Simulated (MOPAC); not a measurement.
A run for MOPAC: PM7 on CF, 2S+1 = 2, a point of a bond scan (R = 1.020 Å).

```
PM7 1SCF PRECISE CHARGE=0 UHF MS=0.5 THREADS=1
CF

C     -0.00000000 1    -0.00000000 1    -0.76527781 1
F      0.00000000 1     0.00000000 1     0.25509261 1
```

Output:

```
*******************************************************************************
 **                                                                           **
 **                              MOPAC v23.2.5                                **
 **                                                                           **
 *******************************************************************************
 ** MOPAC's Digital Object Identifier: https://doi.org/10.5281/zenodo.6511958 **
 **                                                                           **
 ** Please cite the open-source release paper for use of this MOPAC version:  **
 ** J. E. Moussa and J. J. P. Stewart (2026)                                  **
 ** MOPAC: An open-source semiempirical molecular orbital program             **
 ** J. Open Source Softw., 11(119), 8025, https://doi.org/10.21105/joss.08025 **
 *******************************************************************************

                              PM7 CALCULATION RESULTS

 *******************************************************************************
 *  PM7        - The PM7 Hamiltonian to be used
 *  UHF        - UNRESTRICTED HARTREE-FOCK CALCULATION
 *
 *
 *
 *                 CHARGE ON SYSTEM = 0
 *
 *
 *
 *  MS=        - IN MECI, MAGNETIC COMPONENT OF SPIN =  0.5
 *  PRECISE    - TIGHTER CRITERIA TO BE USED
 *  1SCF       - DO 1 SCF AND THEN STOP
 *  THREADS=1  - MULTI-THREADING NOT USED
 *  T=         - A TIME OF 172800.0 SECONDS REQUESTED
 *  DUMP=N     - RESTART FILE WRITTEN EVERY 7200.0 SECONDS REQUESTED
 *******************************************************************************
PM7 1SCF PRECISE CHARGE=0 UHF MS=0.5 THREADS=1
 CF

   ATOM   CHEMICAL          X               Y               Z
  NUMBER   SYMBOL      (ANGSTROMS)     (ANGSTROMS)     (ANGSTROMS)

     1       C         -0.00000000  *  -0.00000000  *  -0.76527781  *
     2       F          0.00000000  *   0.00000000  *   0.25509261  *



          CARTESIAN COORDINATES

    NO.       ATOM           X           Y           Z

     1         C         -0.0000     -0.0000     -0.7653
     2         F          0.0000      0.0000      0.2551

 General Reference for PM7:
 "Optimization of Parameters for Semiempirical Methods VI: More Modifications to the
 NDDO Approximations and Re-optimization of Parameters", J. J. P. Stewart, J. Mol. Mod., 1:32, 19 (2013)
 https://link.springer.com/article/10.1007/s00894-012-1667-x

           Empirical Formula: C F  =     2 atoms



      MOLECULAR POINT GROUP   :   C*v


          UHF CALCULATION, NO. OF ALPHA ELECTRONS =    6
                           NO. OF BETA  ELECTRONS =    5

 -------------------------------------------------------------------------------
 PM7 1SCF PRECISE CHARGE=0 UHF MS=0.5 THREADS=1
 CF



     1SCF WAS SPECIFIED, SO BFGS WAS NOT USED
     SCF FIELD WAS ACHIEVED


                              PM7 CALCULATION
                                                       MOPAC v23.2.5 Linux




          FINAL HEAT OF FORMATION =        116.81078 KCAL/MOL =     488.73629 KJ/MOL


          COSMO AREA              =         56.41 SQUARE ANGSTROMS
          COSMO VOLUME            =         39.06 CUBIC ANGSTROMS

          IONIZATION POTENTIAL    =          7.533560 EV
          ALPHA SOMO LUMO (EV)    =         -7.534  1.416
          BETA  SOMO LUMO (EV)    =        -12.644  1.840
          NO. OF ALPHA ELECTRONS  =          6
          NO. OF BETA  ELECTRONS  =          5
          MOLECULAR WEIGHT        =         31.0094         POINT GROUP:  C*v

          MOLECULAR DIMENSIONS (Angstroms)

            Atom       Atom       Distance
            F     2    C     1     1.02037
            F     2    C     1     0.00000
            C     1    F     2     0.00000


          SCF CALCULATIONS        =          1





   ATOM   CHEMICAL          X               Y               Z
  NUMBER   SYMBOL      (ANGSTROMS)     (ANGSTROMS)     (ANGSTROMS)

     1       C         -0.00000000  *  -0.00000000  *  -0.76527781  *
     2       F          0.00000000  *   0.00000000  *   0.25509261  *

                             CARTESIAN COORDINATES

   1    C       -0.000000000    -0.000000000    -0.765277810
   2    F        0.000000000     0.000000000     0.255092610


           Empirical Formula: C F  =     2 atoms



      MOLECULAR POINT GROUP   :   C*v


          ALPHA EIGENVALUES
 -46.45880 -23.22944 -19.75941 -19.11594 -13.13417  -7.53356   1.41560   5.56846


           BETA EIGENVALUES
 -46.26084 -23.01149 -19.51877 -19.17946 -12.64403   1.84015   2.60328   6.00129


              NET ATOMIC CHARGES AND DIPOLE CONTRIBUTIONS

  ATOM NO.   TYPE          CHARGE      No. of ELECS.   s-Pop       p-Pop
    1          C           0.076514        3.9235     1.79964     2.12385
    2          F          -0.076514        7.0765     1.88173     5.19478
 DIPOLE           X         Y         Z       TOTAL
 POINT-CHG.     0.000     0.000    -0.375     0.375
 HYBRID         0.000     0.000     1.722     1.722
 SUM            0.000     0.000     1.347     1.347


          ATOMIC ORBITAL ELECTRON POPULATIONS

     Atom    s        px        py        pz
    1  C   1.79964   1.10448   0.26703   0.75234
    2  F   1.88173   1.89552   1.73297   1.56629


                    (SZ)    =    0.500000
                    (S**2)  =    0.750575


          ATOMIC ORBITAL SPIN POPULATIONS

    Atom   Total    s     px     py     pz
         Atomic
    1  C  0.9192  0.003  0.896  0.012  0.009
    2  F  0.0808  0.001  0.104 -0.012 -0.013

 **********************
 *                    *
 * JOB ENDED NORMALLY *
 *                    *
 **********************




 == MOPAC DONE ==
```

The run finished.

Cost: about 0.010 core-seconds (a rough figure).
